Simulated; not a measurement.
# AlPH (quartet): correlated methods under varied settings at distance Al1–H3 = 1.614 Å

Aim: run AlPH (quartet) at one geometry under a spread of methods and options, and see what each costs and gives.

Computed with an electronic-structure code, Gaussian basis. Level: the settings change from run to run.

18 further runs of the same task are left out: 14 that didn't finish, 4 set aside as unsound or not needed.

### 1 The geometry

The geometry derives from a PBE0/def2-TZVP stationary point (not a proven minimum). One bond is set to the value named and the two fragments are kept rigid.

3 atoms, charge 0, spin multiplicity 4.

Atoms are counted from 1 here; the program's logs count them from 0.

Bond lengths: Al1–P2 2.386 Å, Al1–H3 1.614 Å. Angles: P2–Al1–H3 114.3°.

### 2 CCSD(T)/STO-3G

in.yaml

```yaml
crystal:
  periodic: [false, false, false]
  atoms:
    - {symbol: Al, position_ang: [0.000000, -0.107696, 1.237712]}
    - {symbol: P, position_ang: [0.000000, 0.051009, -1.143237]}
    - {symbol: H, position_ang: [0.000000, 1.315423, 1.999097]}
basis:
  gaussian: {orbitals: STO-3G}
magnetization: {spin_polarized: false, initial_magnetization: 3}
hamiltonian: {xc: {name: r2SCAN}}
correlation: {method: ccsd_t, electrons: all}
scf: {lower_state_search: off}
```

Run with:

```bash
dft run in.yaml --threads 1 --pin off --events-out ev --progress --plain --max-ram 2393MiB
```

What it wrote:

```text
Functional definition: r2SCAN
  name "r2SCAN"
  cite "Furness, Kaplan, Ning, Perdew & Sun, J. Phys. Chem. Lett. 11, 8208 (2020) doi:10.1021/acs.jpclett.0c02405"
  cite "Furness, Kaplan, Ning, Perdew & Sun, J. Phys. Chem. Lett. 11, 9248 (2020) doi:10.1021/acs.jpclett.0c03077"
  parent r2scan
  parameter k0 = 0.174
  parameter k1 = 0.065
  parameter a1 = 4.9479
  exchange = r2scan_x(k0 = k0, k1 = k1, a1 = a1)
  correlation = r2scan_c
these checks for a lower state are left out or cut short: stability, starts, cluster_reference, orbital_swaps, neighbouring_geometries, increment
199 factors; integrals over basis functions are off by at most 1.2e-5 eV
mean field evaluation 1: about -15710.1814 eV, gradient 1.4e1 eV
mean field evaluation 2: about -15710.1784 eV, gradient 1.4e1 eV
mean field evaluation 4: about -15710.9752 eV, gradient 3.6e0 eV
mean field evaluation 8: about -15711.1121 eV, gradient 9.8e-3 eV
mean field evaluation 16: about -15711.1121 eV, gradient 2.2e-6 eV
mean field -15711.11213128 eV, -577.3727214503 hartree, gradient 2.2e-6 eV, S^2 3.750000; 0 other end points of the search recorded, 0 dependent functions left out
reference -15684.20909896 eV, -576.3840532480 hartree; 16, 13 occupied and 3, 6 virtual orbitals, 199 factors
second order -1.14252771 eV of doubles, -0.28744030 eV of singles
cycle   1  -1.61357406 eV  change   -1.9e-1 eV  update   5.6e-2
cycle   2  -1.75736192 eV  change   -1.4e-1 eV  update   2.3e-2
cycle   3  -1.78072399 eV  change   -2.3e-2 eV  update   8.9e-3
cycle   4  -1.78339805 eV  change   -2.7e-3 eV  update   4.5e-3
cycle   5  -1.78506195 eV  change   -1.7e-3 eV  update   1.7e-3
cycle   6  -1.78440117 eV  change    6.6e-4 eV  update   6.4e-4
cycle   7  -1.78452302 eV  change   -1.2e-4 eV  update   2.6e-4
cycle   8  -1.78457080 eV  change   -4.8e-5 eV  update   1.1e-4
cycle   9  -1.78453590 eV  change    3.5e-5 eV  update   4.6e-5
cycle  10  -1.78453809 eV  change   -2.2e-6 eV  update   1.6e-5
perturbative correction -0.03877678 eV, -0.0014250203 hartree
Total energy: -15686.03241383 eV, -576.4510588335 hartree
Checks for a lower state left out: stability, starts, cluster_reference, orbital_swaps, neighbouring_geometries, increment
```

It took 1.1 s on 1 thread of Arm Neoverse V2, shared host.

From the report: correlation -1.8233 eV; T1 0.016; largest double amplitude 0.06. The orbitals are Kohn-Sham ones, so correlation energy and T1 don't compare with those on Hartree-Fock orbitals.

### 3 BCCD on UHF/6-31G

in.yaml

```yaml
crystal:
  periodic: [false, false, false]
  atoms:
    - {symbol: Al, position_ang: [0.000000, -0.107696, 1.237712]}
    - {symbol: P, position_ang: [0.000000, 0.051009, -1.143237]}
    - {symbol: H, position_ang: [0.000000, 1.315423, 1.999097]}
basis:
  gaussian: {orbitals: 6-31G}
magnetization: {spin_polarized: true, initial_magnetization: 3}
correlation: {method: bccd, electrons: outside_noble_gas}
```

The command is unchanged.

What it wrote:

```text
Functional definition: HF
  name "HF"
  cite "Fock, Z. Phys. 61, 126 (1930) doi:10.1007/BF01340294"
  parent pbe
  exchange = exact_x
  correlation = 0
310 factors; integrals over basis functions are off by at most 1.5e-4 eV
mean field evaluation 1: about -15866.8049 eV, gradient 5.4e0 eV
mean field evaluation 2: about -15866.8090 eV, gradient 5.4e0 eV
mean field evaluation 4: about -15867.4715 eV, gradient 7.9e-1 eV
mean field evaluation 8: about -15867.5100 eV, gradient 2.2e-2 eV
mean field evaluation 16: about -15867.4663 eV, gradient 7.9e-1 eV
mean field evaluation 32: about -15862.6306 eV, gradient 2.3e0 eV
mean field evaluation 64: about -15865.4465 eV, gradient 8.9e-3 eV
mean field evaluation 96: about -15863.0229 eV, gradient 8.2e0 eV
mean field -15867.51003055 eV, -583.1202382382 hartree, gradient 1.9e-6 eV, S^2 3.766489; 5 other end points of the search recorded, 0 dependent functions left out
determinant -15867.51003055 eV, -583.1202382382 hartree, with singles and doubles -15869.30324943 eV, -583.1861378166 hartree
determinant -15865.90481537 eV, -583.0612476682 hartree, with singles and doubles -15867.89953379 eV, -583.1345522180 hartree
determinant -15865.60961461 eV, -583.0503992403 hartree, with singles and doubles -15867.51151720 eV, -583.1202928715 hartree
determinant -15865.44649800 eV, -583.0444048155 hartree, with singles and doubles -15867.56213584 eV, -583.1221530722 hartree
10 core orbitals not correlated: weight in the atoms' cores, before any rotation towards them, 1.000 or more for the frozen orbitals, at most 0.000 for the correlated occupied ones
reference -15867.51003055 eV, -583.1202382382 hartree; 6, 3 occupied and 12, 15 virtual orbitals, 310 factors
second order -1.27858497 eV of doubles, -0.00000000 eV of singles
cycle   1  -1.78974270 eV  change    3.5e-3 eV  update   7.6e-3
cycle   2  -1.78690345 eV  change    2.8e-3 eV  update   1.5e-3
cycle   3  -1.78626480 eV  change    6.4e-4 eV  update   9.5e-4
cycle   4  -1.78607168 eV  change    1.9e-4 eV  update   6.1e-4
cycle   5  -1.78624956 eV  change   -1.8e-4 eV  update   3.8e-4
cycle   6  -1.78626923 eV  change   -2.0e-5 eV  update   1.6e-4
cycle   7  -1.78628160 eV  change   -1.2e-5 eV  update   6.6e-5
cycle   8  -1.78628579 eV  change   -4.2e-6 eV  update   3.1e-5
cycle   9  -1.78628120 eV  change    4.6e-6 eV  update   1.3e-5
cycle  10  -1.78627960 eV  change    1.6e-6 eV  update   5.2e-6
Total energy: -15869.29631015 eV, -583.1858828027 hartree
```

Wall time 0.66 s (1 thread of Arm Neoverse V2, shared host).

From the report: ⟨S²⟩ of the determinant 3.766 (pure quartet: 3.75); correlation -1.7863 eV; largest double amplitude 0.04.

### 4 MRCISD+Q(5,4)/STO-3G

in.yaml

```yaml
crystal:
  periodic: [false, false, false]
  atoms:
    - {symbol: Al, position_ang: [0.000000, -0.107696, 1.237712]}
    - {symbol: P, position_ang: [0.000000, 0.051009, -1.143237]}
    - {symbol: H, position_ang: [0.000000, 1.315423, 1.999097]}
basis:
  gaussian: {orbitals: STO-3G}
magnetization: {spin_polarized: false, initial_magnetization: 3}
hamiltonian: {pseudopotentials: {relativity: none}}
correlation: {method: fic_mrcisd_q, electrons: all, active_space: {window: {electrons: 5, orbitals: 4}}}
```

Same command.

What it wrote:

```text
Functional definition: HF
  name "HF"
  cite "Fock, Z. Phys. 61, 126 (1930) doi:10.1007/BF01340294"
  parent pbe
  exchange = exact_x
  correlation = 0
199 factors; integrals over basis functions are off by at most 1.2e-5 eV
mean field evaluation 1: about -15683.6097 eV, gradient 9.3e0 eV
mean field evaluation 2: about -15683.6191 eV, gradient 9.3e0 eV
mean field evaluation 4: about -15684.4240 eV, gradient 1.1e0 eV
mean field evaluation 8: about -15684.4687 eV, gradient 3.0e-2 eV
mean field evaluation 16: about -15680.6012 eV, gradient 3.4e0 eV
mean field evaluation 32: about -15680.6952 eV, gradient 1.2e-1 eV
mean field -15684.46874717 eV, -576.3935951438 hartree, gradient 1.1e-6 eV, S^2 3.750000; 3 other end points of the search recorded, 0 dependent functions left out
reference -15684.46874717 eV, -576.3935951438 hartree; 16, 13 occupied and 3, 6 virtual orbitals, 199 factors
state -15684.46874717 eV, -576.3935951438 hartree
contracted CI cycle   1: correlation 0.00000000 eV, 0.0000000000 hartree, residual 8.65e0 eV
contracted CI cycle   2: correlation -1.36577521 eV, -0.0501913131 hartree, residual 2.80e0 eV
contracted CI cycle   3: correlation -1.46939942 eV, -0.0539994326 hartree, residual 6.55e-1 eV
contracted CI cycle   4: correlation -1.47827357 eV, -0.0543255516 hartree, residual 1.75e-1 eV
contracted CI cycle   5: correlation -1.47914931 eV, -0.0543577344 hartree, residual 6.13e-2 eV
contracted CI cycle   6: correlation -1.47923680 eV, -0.0543609497 hartree, residual 2.30e-2 eV
contracted CI cycle   7: correlation -1.47924619 eV, -0.0543612947 hartree, residual 5.98e-3 eV
contracted CI cycle   8: correlation -1.47924685 eV, -0.0543613190 hartree, residual 1.78e-3 eV
state -15684.46874717 eV, -576.3935951438 hartree; corrected -15686.03136194 eV, -576.4510201773 hartree
WARN: 1 active orbitals are nearly empty or full. The corrections depend on them more than the energy does, and are more stable in an active space without them
Total energy: -15686.03136194 eV, -576.4510201773 hartree
```

Wall time 0.51 s (1 thread of Arm Neoverse V2, shared host).

From the report: 3 determinants; active occupations 2.00, 1.00, 1.00, 1.00. The report marks this result as in doubt.

### 5 CCSD(T) on ROHF/aug-cc-pVDZ

in.yaml

```yaml
crystal:
  periodic: [false, false, false]
  atoms:
    - {symbol: Al, position_ang: [0.000000, -0.107696, 1.237712]}
    - {symbol: P, position_ang: [0.000000, 0.051009, -1.143237]}
    - {symbol: H, position_ang: [0.000000, 1.315423, 1.999097]}
basis:
  gaussian: {orbitals: aug-cc-pVDZ}
magnetization: {spin_polarized: false, initial_magnetization: 3}
correlation: {method: ccsd_t, electrons: valence}
```

The command is unchanged.

What it wrote:

```text
Functional definition: HF
  name "HF"
  cite "Fock, Z. Phys. 61, 126 (1930) doi:10.1007/BF01340294"
  parent pbe
  exchange = exact_x
  correlation = 0
636 factors; integrals over basis functions are off by at most 5.2e-4 eV
mean field evaluation 1: about -15868.3247 eV, gradient 7.1e0 eV
mean field evaluation 2: about -15868.3250 eV, gradient 7.1e0 eV
mean field evaluation 4: about -15869.2205 eV, gradient 1.2e0 eV
mean field evaluation 8: about -15869.2594 eV, gradient 6.4e-3 eV
mean field evaluation 16: about -15869.2574 eV, gradient 1.8e-1 eV
mean field evaluation 32: about -15867.5557 eV, gradient 2.2e-2 eV
mean field evaluation 64: about -15863.5853 eV, gradient 2.3e0 eV
mean field evaluation 96: about -15866.6901 eV, gradient 6.2e0 eV
mean field -15869.25938792 eV, -583.1845259357 hartree, gradient 4.3e-6 eV, S^2 3.750000; 5 other end points of the search recorded, 0 dependent functions left out
determinant -15869.25938792 eV, -583.1845259357 hartree, with singles and doubles -15873.72495245 eV, -583.3486324052 hartree
determinant -15867.55567332 eV, -583.1219155788 hartree, with singles and doubles -15872.16849786 eV, -583.2914337542 hartree
determinant -15867.26175786 eV, -583.1111143852 hartree, with singles and doubles -15871.87920434 eV, -583.2808024135 hartree
determinant -15866.98311008 eV, -583.1008742679 hartree, with singles and doubles -15871.80357440 eV, -583.2780230643 hartree
10 core orbitals not correlated: weight in the atoms' cores, before any rotation towards them, 1.000 or more for the frozen orbitals, at most 0.000 for the correlated occupied ones
reference -15869.25938792 eV, -583.1845259357 hartree; 6, 3 occupied and 47, 50 virtual orbitals, 636 factors
second order -3.49115167 eV of doubles, -0.09379350 eV of singles
cycle   1  -4.45080635 eV  change   -1.1e-1 eV  update   1.8e-2
cycle   2  -4.45639470 eV  change   -5.6e-3 eV  update   6.2e-3
cycle   3  -4.45874175 eV  change   -2.3e-3 eV  update   2.5e-3
cycle   4  -4.45977357 eV  change   -1.0e-3 eV  update   1.3e-3
cycle   5  -4.46029576 eV  change   -5.2e-4 eV  update   8.7e-4
cycle   6  -4.46067479 eV  change   -3.8e-4 eV  update   5.2e-4
cycle   7  -4.46074919 eV  change   -7.4e-5 eV  update   2.5e-4
cycle   8  -4.46069059 eV  change    5.9e-5 eV  update   1.2e-4
cycle   9  -4.46064863 eV  change    4.2e-5 eV  update   5.2e-5
cycle  10  -4.46063975 eV  change    8.9e-6 eV  update   2.2e-5
cycle  11  -4.46063857 eV  change    1.2e-6 eV  update   1.0e-5
perturbative correction -0.14211227 eV, -0.0052225295 hartree
Total energy: -15873.86213876 eV, -583.3536739093 hartree
```

It took 3.3 s on 1 thread of Arm Neoverse V2, shared host.

From the report: correlation -4.6028 eV; T1 0.029; largest double amplitude 0.02.

### 6 MRCISD+Q(7,8)/6-31G

Edit in.yaml of step 5 so:

```diff
@@ -7,4 +7,5 @@
 basis:
-  gaussian: {orbitals: aug-cc-pVDZ}
+  gaussian: {orbitals: 6-31G}
 magnetization: {spin_polarized: false, initial_magnetization: 3}
-correlation: {method: ccsd_t, electrons: valence}
+correlation: {method: fic_mrcisd_q, electrons: outside_noble_gas, active_space: {window: {electrons: 7, orbitals: 8}, states: [{multiplicity: 4, weights: [1, 1]}, {multiplicity: 6, weights: [1]}], root: 0}}
+scf: {lower_state_search: full}
```

The command is unchanged.

What it wrote:

```text
Functional definition: HF
  name "HF"
  cite "Fock, Z. Phys. 61, 126 (1930) doi:10.1007/BF01340294"
  parent pbe
  exchange = exact_x
  correlation = 0
558 factors; integrals over basis functions are off by at most 1.0e-7 eV
mean field evaluation 1: about -15866.7633 eV, gradient 6.2e0 eV
mean field evaluation 2: about -15866.7668 eV, gradient 6.2e0 eV
mean field evaluation 4: about -15867.4124 eV, gradient 7.6e-1 eV
mean field evaluation 8: about -15867.4322 eV, gradient 2.5e-3 eV
mean field evaluation 16: about -15867.2998 eV, gradient 1.5e0 eV
mean field evaluation 32: about -15831.1000 eV, gradient 4.5e1 eV
mean field evaluation 64: about -15867.0689 eV, gradient 5.4e0 eV
mean field evaluation 96: about -15856.7158 eV, gradient 2.8e1 eV
mean field -15867.43224884 eV, -583.1173798131 hartree, gradient 5.6e-6 eV, S^2 3.750000; 8 other end points of the search recorded, 0 dependent functions left out
reference -15867.43224884 eV, -583.1173798131 hartree; 16, 13 occupied and 12, 15 virtual orbitals, 558 factors
state -15868.31503794 eV, -583.1498217139 hartree
state -15866.99754804 eV, -583.1014048531 hartree
contracted CI cycle   1: correlation 0.00000000 eV, 0.0000000000 hartree, residual 5.88e0 eV
contracted CI cycle   2: correlation -0.95337627 eV, -0.0350359317 hartree, residual 1.25e0 eV
contracted CI cycle   3: correlation -0.99763286 eV, -0.0366623314 hartree, residual 3.32e-1 eV
contracted CI cycle   4: correlation -1.00029491 eV, -0.0367601598 hartree, residual 1.06e-1 eV
contracted CI cycle   5: correlation -1.00054790 eV, -0.0367694572 hartree, residual 3.39e-2 eV
contracted CI cycle   6: correlation -1.00057218 eV, -0.0367703495 hartree, residual 1.28e-2 eV
contracted CI cycle   7: correlation -1.00057514 eV, -0.0367704582 hartree, residual 3.79e-3 eV
contracted CI cycle   8: correlation -1.00057546 eV, -0.0367704701 hartree, residual 1.06e-3 eV
state -15868.31503794 eV, -583.1498217139 hartree; corrected -15869.34980244 eV, -583.1878486082 hartree
contracted CI cycle   1: correlation 0.00000000 eV, 0.0000000000 hartree, residual 5.90e0 eV
contracted CI cycle   2: correlation -0.98723003 eV, -0.0362800345 hartree, residual 1.17e0 eV
contracted CI cycle   3: correlation -1.03230339 eV, -0.0379364500 hartree, residual 3.05e-1 eV
contracted CI cycle   4: correlation -1.03540994 eV, -0.0380506133 hartree, residual 9.64e-2 eV
contracted CI cycle   5: correlation -1.03568864 eV, -0.0380608556 hartree, residual 3.73e-2 eV
contracted CI cycle   6: correlation -1.03572181 eV, -0.0380620745 hartree, residual 1.42e-2 eV
contracted CI cycle   7: correlation -1.03572603 eV, -0.0380622296 hartree, residual 4.94e-3 eV
contracted CI cycle   8: correlation -1.03572659 eV, -0.0380622502 hartree, residual 1.62e-3 eV
contracted CI cycle   9: correlation -1.03572665 eV, -0.0380622525 hartree, residual 5.02e-4 eV
state -15866.99754804 eV, -583.1014048531 hartree; corrected -15868.07143838 eV, -583.1408695953 hartree
state -15865.36085230 eV, -583.0412573940 hartree
contracted CI cycle   1: correlation 0.00000000 eV, 0.0000000000 hartree, residual 5.53e0 eV
contracted CI cycle   2: correlation -0.86167113 eV, -0.0316658301 hartree, residual 1.01e0 eV
contracted CI cycle   3: correlation -0.89540706 eV, -0.0329056024 hartree, residual 2.63e-1 eV
contracted CI cycle   4: correlation -0.89771025 eV, -0.0329902432 hartree, residual 8.07e-2 eV
contracted CI cycle   5: correlation -0.89794041 eV, -0.0329987015 hartree, residual 3.06e-2 eV
contracted CI cycle   6: correlation -0.89796735 eV, -0.0329996915 hartree, residual 1.14e-2 eV
contracted CI cycle   7: correlation -0.89797091 eV, -0.0329998223 hartree, residual 3.94e-3 eV
contracted CI cycle   8: correlation -0.89797129 eV, -0.0329998362 hartree, residual 1.41e-3 eV
state -15865.36085230 eV, -583.0412573940 hartree; corrected -15866.28728777 eV, -583.0753032698 hartree
Total energy: -15869.34980244 eV, -583.1878486082 hartree
```

It took 6 s on 1 thread of Arm Neoverse V2, shared host.

From the report: 792 determinants; active occupations (of the averaged states) 1.96, 1.42, 1.17, 1.00, 0.89, 0.50, 0.03, 0.03.

[end of part 1 of 2]
